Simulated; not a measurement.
**Data sheet: La₂O₃ (DFT)**

La2O3:
Space group P-3m1 (No. 164); a = 3.940 Å, b = 3.940 Å, c = 6.188 Å, α = 90.00°, β = 90.00°, γ = 120.00°

```
atom  site  symmetry       x       y       z
----  ----  --------  ------  ------  ------
La      2d       3m.  0.3333  0.6667  0.2474
O       1a      -3m.  0.0000  0.0000  0.0000
O       2d       3m.  0.6667  0.3333  0.3547
```

Space group P-3m1 (No. 164), La2O3 or Ni2Al3 type; conventional cell a = b = 3.9404 Å, c = 6.1882 Å, α = β = 90.00°, γ = 120.00°.

Method: the unnamed program at the PBE level (PAW). The cell and atoms are relaxed at this level. Other levels are named where they apply.

### Cell and energy

| Quantity | Value |
|---|---|
| Volume per atom | 16.64 Å³ |
| Density | 6.50 g/cm³ |
| Formation energy from the elements (no fitted shifts) | -3.38 eV/atom |

### Electronic structure

| Quantity | Result |
|---|---|
| Band gap | 3.83 eV (indirect) |
| Valence-band maximum | on the H–A line, 26 % of the way from H |
| Conduction-band minimum | at M (3 equivalent valleys) |
| Smallest direct gap on the standard path | 3.96 eV |
| Electron effective mass | 0.74, 2.4, 4.5 mₑ (principal values) |
| Hole effective mass | 1.3, 1.4, 5.0 mₑ (principal values) |

### Mechanics

| Property | Result |
|---|---|
| Bulk modulus (Birch–Murnaghan fit) | 108 GPa |
| Pressure derivative B′ | 3.7 |

Measured values beside these (the calculation is for a static lattice, so differences also hold thermal and zero-point effects unless the basis says static lattice):

```tsv
quantity	measured	PBE	basis and source
gap (eV)	5.50	3.83 (no spin–orbit coupling)	optical gap; temperature not stated; phase assumed; as given in arXiv:1208.0503
a (Å)	3.934	3.940	room temperature; 300 K; as given in Juan A. Santana, Jaron T. Krogel, Paul R. C. Kent et al., The Journal of Chemical Physics (2016), arXiv:1608.06321
c (Å)	6.130	6.188	temperature not stated; as given in arXiv:1107.4261
B₀ (GPa)	113	108	room temperature; 300 K; as given in Juan A. Santana, Jaron T. Krogel, Paul R. C. Kent et al., The Journal of Chemical Physics (2016), arXiv:1608.06321
ΔH_f (eV/atom)	-3.72	-3.38	room temperature; 298 K; as given in Yubo Zhang, Daniil A. Kitchaev, Julia Yang et al., npj Computational Materials (2018), doi:10.1038/s41524-018-0065-z
```

The cell was relaxed with PBE under the symmetry of its start. The references are the lowest solids computed at this level, not always the standard phases (solids in place of the gases). Spin–orbit coupling is left out wherever it is not named.

Potentials: the later of the program's two PAW sets.
